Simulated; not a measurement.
# H₂F (doublet): correlated methods under varied settings at distance H1–H2 along a hydrogen transfer = 0.693 Å

Aim: run H₂F (doublet) at one geometry under a spread of methods and options, and see what each costs and gives.

Method: the settings change from run to run; program: unnamed code, Gaussian basis.

4 further runs of the same task are left out: 4 that didn't finish.

## (1) The geometry

The geometry derives from fragments relaxed apart (PBE0/def2-TZVP) and kept rigid, so it is no stationary point. A hydrogen atom is moved between rigid fragments.

3 atoms, charge 0, spin multiplicity 2.

Atoms are counted from 1 here; the program's logs count them from 0.

Bond lengths: H1–H2 0.693 Å.

## (2) CCSD(T) on ROHF/def2-SVPD

Input file in.yaml:

```yaml
crystal:
  periodic: [false, false, false]
  atoms:
    - {symbol: H, position_ang: [0.000000, 0.000000, -0.943000]}
    - {symbol: H, position_ang: [0.000000, 0.000000, -0.250000]}
    - {symbol: F, position_ang: [0.000000, 0.000000, 1.193000]}
basis:
  gaussian: {orbitals: def2-SVPD}
magnetization: {spin_polarized: false, initial_magnetization: 1}
correlation: {method: ccsd_t, electrons: outside_noble_gas}
scf: {omitted_lower_state_checks: [cluster_reference]}
output: {forces: true}
```

The run is started by

```console
> dft run in.yaml --threads 1 --pin off --events-out ev --progress --plain --max-ram 2393MiB
```

The program printed, cut to the lines that bear on the results:

```text
Functional definition: HF
  name "HF"
  cite "Fock, Z. Phys. 61, 126 (1930) doi:10.1007/BF01340294"
  parent pbe
[...]
379 factors; integrals over basis functions are off by at most 7.7e-4 eV
[...]
mean field -2731.68674330 eV, -100.3876362125 hartree, gradient 1.3e-6 eV, S^2 0.750000; 7 other end points of the search recorded, 0 dependent functions left out
1 core orbitals not correlated: weight in the atoms' cores, before any rotation towards them, 1.000 or more for the frozen orbitals, at most 0.000 for the correlated occupied ones
reference -2731.68674330 eV, -100.3876362125 hartree; 5, 4 occupied and 33, 34 virtual orbitals, 379 factors
second order -5.06757135 eV of doubles, -0.10580091 eV of singles
cycle   1  -5.52634671 eV  change   -3.5e-1 eV  update   6.4e-2
[...]
cycle  15  -5.80929159 eV  change    3.7e-7 eV  update   1.4e-7
perturbative correction -0.08662970 eV, -0.0031835829 hartree
[...]
Total energy: -2737.58266459 eV, -100.6043073237 hartree
Atom 0 at     0.000000     0.000000    -0.943000 Å, force    -0.000000    -0.000000    -4.073007 eV/Å
Atom 1 at     0.000000     0.000000    -0.250000 Å, force     0.000000     0.000000     3.797515 eV/Å
Atom 2 at     0.000000     0.000000     1.193000 Å, force    -0.000000     0.000000     0.275492 eV/Å
Dipole moment:     0.000000     0.000000    -0.180579 e Å
Checks for a lower state left out: cluster_reference
```

It took 2.6 s on 1 thread of Arm Neoverse V1, shared host.

From the report: correlation -5.8959 eV; T1 0.039; largest double amplitude 0.04.

## (3) NEVPT2(5,8)/def2-SVP

Input file in.yaml:

```yaml
crystal:
  periodic: [false, false, false]
  atoms:
    - {symbol: H, position_ang: [0.000000, 0.000000, -0.943000]}
    - {symbol: H, position_ang: [0.000000, 0.000000, -0.250000]}
    - {symbol: F, position_ang: [0.000000, 0.000000, 1.193000]}
basis:
  gaussian: {orbitals: def2-SVP, fitting: {mean_field: def2-universal-jkfit}}
magnetization: {spin_polarized: false, initial_magnetization: 1}
correlation: {method: sc_nevpt2, electrons: valence, active_space: {window: {electrons: 5, orbitals: 8}}}
scf: {lower_state_search: light}
```

Same command.

The program printed:

```text
Functional definition: HF
  name "HF"
  cite "Fock, Z. Phys. 61, 126 (1930) doi:10.1007/BF01340294"
  parent pbe
  exchange = exact_x
  correlation = 0
113 factors; integrals over basis functions are off by at most 2.5e-1 eV
mean field evaluation 1: about -2728.5121 eV, gradient 1.9e1 eV
mean field evaluation 2: about -2730.0662 eV, gradient 2.3e1 eV
mean field evaluation 4: about -2731.4485 eV, gradient 4.2e0 eV
mean field evaluation 8: about -2731.5275 eV, gradient 1.6e-6 eV
mean field evaluation 16: about -2731.4662 eV, gradient 4.1e0 eV
mean field evaluation 32: about -2731.1067 eV, gradient 1.0e-6 eV
mean field -2731.52749272 eV, -100.3817838617 hartree, gradient 1.6e-6 eV, S^2 0.750000; 7 other end points of the search recorded, 0 dependent functions left out
reference -2731.52749272 eV, -100.3817838617 hartree; 6, 5 occupied and 18, 19 virtual orbitals, 113 factors
state -2733.43049596 eV, -100.4517179409 hartree
state -2733.43049596 eV, -100.4517179409 hartree; corrected -2736.35116488 eV, -100.5590505441 hartree
Total energy: -2736.35116488 eV, -100.5590505441 hartree
```

It took 9 s on 1 thread of Arm Neoverse V1, shared host.

From the report: 398 determinants; active occupations 1.99, 1.99, 1.00, 0.01, 0.01, 0.00, 0.00, 0.00.

## (4) CISD/def2-SVP

Input file in.yaml:

```yaml
crystal:
  periodic: [false, false, false]
  atoms:
    - {symbol: H, position_ang: [0.000000, 0.000000, -0.943000]}
    - {symbol: H, position_ang: [0.000000, 0.000000, -0.250000]}
    - {symbol: F, position_ang: [0.000000, 0.000000, 1.193000]}
basis:
  gaussian: {orbitals: def2-SVP}
magnetization: {spin_polarized: false, initial_magnetization: 1}
correlation: {active_space: {ras: {orbitals: [4, 1, 18], electrons: 9, max_holes: 2, max_particles: 2}, fixed_orbitals: true}}
```

Launched as before.

The program printed:

```text
Functional definition: HF
  name "HF"
  cite "Fock, Z. Phys. 61, 126 (1930) doi:10.1007/BF01340294"
  parent pbe
  exchange = exact_x
  correlation = 0
230 factors; integrals over basis functions are off by at most 1.2e-3 eV
mean field evaluation 1: about -2728.5139 eV, gradient 1.9e1 eV
mean field evaluation 2: about -2728.5141 eV, gradient 1.9e1 eV
mean field evaluation 4: about -2731.0430 eV, gradient 7.8e0 eV
mean field evaluation 8: about -2731.5297 eV, gradient 9.8e-2 eV
mean field evaluation 16: about -2731.1088 eV, gradient 1.8e-5 eV
mean field evaluation 32: about -2731.5279 eV, gradient 4.1e-1 eV
mean field -2731.52975186 eV, -100.3818668834 hartree, gradient 7.0e-7 eV, S^2 0.750000; 7 other end points of the search recorded, 0 dependent functions left out
reference -2731.52975186 eV, -100.3818668834 hartree; 6, 5 occupied and 18, 19 virtual orbitals, 230 factors
state -2736.74242276 eV, -100.5734290057 hartree
Total energy: -2736.74242276 eV, -100.5734290057 hartree
```

Run time: 0.72 s. Hardware: 1 thread of Arm Neoverse V1, shared host.

From the report: 3,800 determinants.

## (5) MRCISD+Q(relaxed)(3,8)/cc-pVDZ

Input file in.yaml:

```yaml
crystal:
  periodic: [false, false, false]
  atoms:
    - {symbol: H, position_ang: [0.000000, 0.000000, -0.943000]}
    - {symbol: H, position_ang: [0.000000, 0.000000, -0.250000]}
    - {symbol: F, position_ang: [0.000000, 0.000000, 1.193000]}
basis:
  gaussian: {orbitals: cc-pVDZ}
magnetization: {spin_polarized: false, initial_magnetization: 1}
correlation: {method: fic_mrcisd_q_relaxed, electrons: valence, active_space: {window: {electrons: 3, orbitals: 8}}}
```

Launched as before.

The program printed, cut to the lines that bear on the results:

```text
Functional definition: HF
  name "HF"
  cite "Fock, Z. Phys. 61, 126 (1930) doi:10.1007/BF01340294"
  parent pbe
[...]
213 factors; integrals over basis functions are off by at most 1.0e-3 eV
[...]
mean field -2734.01105065 eV, -100.4730529320 hartree, gradient 1.3e-6 eV, S^2 0.750000; 7 other end points of the search recorded, 0 dependent functions left out
reference -2734.01105065 eV, -100.4730529320 hartree; 6, 5 occupied and 18, 19 virtual orbitals, 213 factors
state -2735.02302238 eV, -100.5102422073 hartree
contracted CI cycle   1: correlation 0.00000000 eV, 0.0000000000 hartree, residual 2.67e1 eV
contracted CI cycle   2: correlation -4.25968109 eV, -0.1565403927 hartree, residual 3.23e0 eV
contracted CI cycle   3: correlation -4.35134284 eV, -0.1599088998 hartree, residual 1.22e0 eV
contracted CI cycle   4: correlation -4.36420148 eV, -0.1603814462 hartree, residual 4.23e-1 eV
contracted CI cycle   5: correlation -4.36662064 eV, -0.1604703488 hartree, residual 1.69e-1 eV
contracted CI cycle   6: correlation -4.36701232 eV, -0.1604847427 hartree, residual 7.64e-2 eV
contracted CI cycle   7: correlation -4.36707693 eV, -0.1604871172 hartree, residual 2.92e-2 eV
contracted CI cycle   8: correlation -4.36708591 eV, -0.1604874471 hartree, residual 1.03e-2 eV
contracted CI cycle   9: correlation -4.36708698 eV, -0.1604874862 hartree, residual 3.59e-3 eV
contracted CI cycle  10: correlation -4.36708713 eV, -0.1604874918 hartree, residual 1.53e-3 eV
contracted CI cycle  11: correlation -4.36708715 eV, -0.1604874927 hartree, residual 5.23e-4 eV
state -2735.02302238 eV, -100.5102422073 hartree; corrected -2739.52601116 eV, -100.6757239926 hartree
Total energy: -2739.52601116 eV, -100.6757239926 hartree
```

It took 3.2 s on 1 thread of Arm Neoverse V1, shared host.

From the report: 102 determinants; active occupations 1.97, 1.00, 0.02, 0.01, 0.00, 0.00, 0.00, 0.00.

## (6) CASSCF(5,7)/6-31++G**

Input file in.yaml:

```yaml
crystal:
  periodic: [false, false, false]
  atoms:
    - {symbol: H, position_ang: [0.000000, 0.000000, -0.943000]}
    - {symbol: H, position_ang: [0.000000, 0.000000, -0.250000]}
    - {symbol: F, position_ang: [0.000000, 0.000000, 1.193000]}
basis:
  gaussian: {orbitals: "6-31++G**"}
magnetization: {spin_polarized: false, initial_magnetization: 1}
correlation: {active_space: {window: {electrons: 5, orbitals: 7}, states: [{multiplicity: 2, weights: [1, 1, 1, 1]}, {multiplicity: 4, weights: [1]}], root: 2}}
accuracy: high
output: {forces: true}
```

Launched as before.

The program printed, cut to the lines that bear on the results:

```text
Functional definition: HF
  name "HF"
  cite "Fock, Z. Phys. 61, 126 (1930) doi:10.1007/BF01340294"
  parent pbe
[...]
488 factors; integrals over basis functions are off by at most 3.7e-9 eV
[...]
mean field -2734.02870869 eV, -100.4737018532 hartree, gradient 1.1e-8 eV, S^2 0.750000; 7 other end points of the search recorded, 0 dependent functions left out
reference -2734.02870869 eV, -100.4737018532 hartree; 6, 5 occupied and 25, 26 virtual orbitals, 488 factors
state -2735.27213297 eV, -100.5193968527 hartree
state -2734.91387608 eV, -100.5062311546 hartree
state -2734.91034710 eV, -100.5061014672 hartree
state -2722.51612170 eV, -100.0506220848 hartree
state -2722.86278058 eV, -100.0633615635 hartree
[...]
Total energy: -2734.91034710 eV, -100.5061014672 hartree
Atom 0 at     0.000000     0.000000    -0.943000 Å, force    -0.000000     0.000000    -2.501539 eV/Å
Atom 1 at     0.000000     0.000000    -0.250000 Å, force     0.000000    -0.000000    -1.854611 eV/Å
Atom 2 at     0.000000     0.000000     1.193000 Å, force    -0.000000     0.000000     4.356150 eV/Å
Dipole moment:    -0.000000     0.000000     0.168908 e Å
```

Wall time 7.5 s (1 thread of Arm Neoverse V1, shared host).

From the report: 735 determinants; active occupations (of the averaged states) 1.79, 1.39, 1.39, 0.40, 0.01, 0.01, 0.01.

## (7) CASCI(9,7)/def2-SVP

Input file in.yaml:

```yaml
crystal:
  periodic: [false, false, false]
  atoms:
    - {symbol: H, position_ang: [0.000000, 0.000000, -0.943000]}
    - {symbol: H, position_ang: [0.000000, 0.000000, -0.250000]}
    - {symbol: F, position_ang: [0.000000, 0.000000, 1.193000]}
basis:
  gaussian: {orbitals: def2-SVP}
magnetization: {spin_polarized: false, initial_magnetization: 1}
correlation: {active_space: {window: {electrons: 9, orbitals: 7}, fixed_orbitals: true, states: [{multiplicity: 2, weights: [1, 1, 0.5]}], root: 1}}
```

The command is unchanged.

The program printed:

```text
Functional definition: HF
  name "HF"
  cite "Fock, Z. Phys. 61, 126 (1930) doi:10.1007/BF01340294"
  parent pbe
  exchange = exact_x
  correlation = 0
348 factors; integrals over basis functions are off by at most 2.2e-7 eV
mean field evaluation 1: about -2728.5139 eV, gradient 1.9e1 eV
mean field evaluation 2: about -2728.5141 eV, gradient 1.9e1 eV
mean field evaluation 4: about -2731.0430 eV, gradient 7.8e0 eV
mean field evaluation 8: about -2731.5297 eV, gradient 9.8e-2 eV
mean field evaluation 16: about -2731.1088 eV, gradient 1.8e-5 eV
mean field evaluation 32: about -2731.5279 eV, gradient 4.1e-1 eV
mean field -2731.52975944 eV, -100.3818671621 hartree, gradient 7.0e-7 eV, S^2 0.750000; 7 other end points of the search recorded, 0 dependent functions left out
reference -2731.52975944 eV, -100.3818671621 hartree; 6, 5 occupied and 18, 19 virtual orbitals, 348 factors
state -2731.75442696 eV, -100.3901235409 hartree
state -2731.20149949 eV, -100.3698038314 hartree
state -2731.20149949 eV, -100.3698038314 hartree
Total energy: -2731.20149949 eV, -100.3698038314 hartree
```

Run time: 0.18 s. Hardware: 1 thread of Arm Neoverse V1, shared host.

From the report: 205 determinants; active occupations (of the averaged states) 2.00, 1.99, 1.80, 1.60, 1.60, 0.01, 0.00.

## (8) NEVPT4(SD)(3,3)/6-31G*

Input file in.yaml:

```yaml
crystal:
  periodic: [false, false, false]
  atoms:
    - {symbol: H, position_ang: [0.000000, 0.000000, -0.943000]}
    - {symbol: H, position_ang: [0.000000, 0.000000, -0.250000]}
    - {symbol: F, position_ang: [0.000000, 0.000000, 1.193000]}
basis:
  gaussian: {orbitals: "6-31G*"}
magnetization: {spin_polarized: false, initial_magnetization: 1}
correlation: {method: fic_nevpt4_sd, electrons: valence, active_space: {window: {electrons: 3, orbitals: 3}, states: [{multiplicity: 2, weights: [0.5, 1]}], root: 1}}
accuracy: high
```

Same command.

The program printed, cut to the lines that bear on the results:

```text
Functional definition: HF
  name "HF"
  cite "Fock, Z. Phys. 61, 126 (1930) doi:10.1007/BF01340294"
  parent pbe
[...]
297 factors; integrals over basis functions are off by at most 1.9e-9 eV
[...]
mean field -2733.72577450 eV, -100.4625692271 hartree, gradient 1.4e-8 eV, S^2 0.750000; 7 other end points of the search recorded, 0 dependent functions left out
reference -2733.72577450 eV, -100.4625692271 hartree; 6, 5 occupied and 13, 14 virtual orbitals, 297 factors
state -2733.69516526 eV, -100.4614443581 hartree
state -2733.57898709 eV, -100.4571748890 hartree
state -2733.69516526 eV, -100.4614443581 hartree; corrected -2738.29184243 eV, -100.6303691286 hartree
state -2733.57898709 eV, -100.4571748890 hartree; corrected -2737.65447890 eV, -100.6069464506 hartree
Total energy: -2737.65447890 eV, -100.6069464506 hartree
```

Wall time 0.57 s (1 thread of Arm Neoverse V1, shared host).

From the report: 4 determinants; active occupations (of the averaged states) 1.66, 1.33, 0.00.

## (9) CCSDT(Q)/B on UHF/cc-pVDZ

Input file in.yaml:

```yaml
crystal:
  periodic: [false, false, false]
  atoms:
    - {symbol: H, position_ang: [0.000000, 0.000000, -0.943000]}
    - {symbol: H, position_ang: [0.000000, 0.000000, -0.250000]}
    - {symbol: F, position_ang: [0.000000, 0.000000, 1.193000]}
basis:
  gaussian: {orbitals: cc-pVDZ}
magnetization: {spin_polarized: true, initial_magnetization: 1}
correlation: {method: ccsdt_q_b, electrons: outside_noble_gas}
output: {forces: true}
```

The command is unchanged.

The program printed, cut to the lines that bear on the results:

```text
Functional definition: HF
  name "HF"
  cite "Fock, Z. Phys. 61, 126 (1930) doi:10.1007/BF01340294"
  parent pbe
[...]
342 factors; integrals over basis functions are off by at most 2.1e-7 eV
[...]
mean field -2734.16006212 eV, -100.4785290027 hartree, gradient 9.7e-7 eV, S^2 0.760365; 7 other end points of the search recorded, 0 dependent functions left out
determinant -2734.16006212 eV, -100.4785290027 hartree, with singles and doubles -2739.47918512 eV, -100.6740031676 hartree
determinant -2733.68889097 eV, -100.4612137823 hartree, with singles and doubles -2738.83409938 eV, -100.6502967036 hartree
1 core orbitals not correlated: weight in the atoms' cores, before any rotation towards them, 1.000 or more for the frozen orbitals, at most 0.000 for the correlated occupied ones
reference -2734.16006212 eV, -100.4785290027 hartree; 5, 4 occupied and 18, 19 virtual orbitals, 342 factors
second order -4.78169657 eV of doubles, -0.00000000 eV of singles
cycle   1  -5.14107804 eV  change   -3.6e-1 eV  update   4.6e-2
[...]
cycle  15  -5.36688071 eV  change    5.1e-8 eV  update   2.3e-7
perturbative correction -0.00474748 eV, -0.0001744668 hartree
[...]
Total energy: -2739.53169032 eV, -100.6759326979 hartree
Atom 0 at     0.000000     0.000000    -0.943000 Å, force    -0.000000     0.000000    -3.839799 eV/Å
Atom 1 at     0.000000     0.000000    -0.250000 Å, force     0.000000    -0.000000     3.096162 eV/Å
Atom 2 at     0.000000     0.000000     1.193000 Å, force     0.000000     0.000000     0.743637 eV/Å
Dipole moment:     0.000000     0.000000    -0.110487 e Å
```

Run time: 23 s. Hardware: 1 thread of Arm Neoverse V1, shared host; peak memory 0.3 GiB.

From the report: ⟨S²⟩ of the determinant 0.760 (pure doublet: 0.75); correlation -5.3716 eV; T1 0.019; largest double amplitude 0.05.

## (10) The runs in one table

| level | correlated | functions | energy (eV) | time |
| --- | --- | --- | --- | --- |
| CCSD(T) on ROHF/def2-SVPD | outside noble gas | 39 | -2737.5827 | 2.6 s |
| NEVPT2(5,8)/def2-SVP | valence | 24 | -2736.3512 | 9 s |
| CISD/def2-SVP | valence | 24 | -2736.7424 | 0.72 s |
| MRCISD+Q(relaxed)(3,8)/cc-pVDZ | valence | 24 | -2739.5260 | 3.2 s |
| CASSCF(5,7)/6-31++G** (excited root 2 of an average) |  | 31 | -2734.9103 | 7.5 s |
| CASCI(9,7)/def2-SVP (excited root 1 of an average) |  | 24 | -2731.2015 | 0.18 s |
| NEVPT4(SD)(3,3)/6-31G* (excited root 1 of an average) | valence | 19 | -2737.6545 | 0.57 s |
| CCSDT(Q)/B on UHF/cc-pVDZ | outside noble gas | 24 | -2739.5317 | 23 s |

## (11) Outcome

| quantity | value |
| --- | --- |
| runs | 8 |
| quickest | CASCI(9,7)/def2-SVP (excited root 1 of an average), 0.18 s |
| slowest | CCSDT(Q)/B on UHF/cc-pVDZ, 23 s |

What this shows: Total energies in different bases, with other cores or another treatment of relativity can't be set against each other. CCSDT(Q)/B on UHF/cc-pVDZ took 128 times as long as CASCI(9,7)/def2-SVP (excited root 1 of an average); the jobs differ in more than the method.
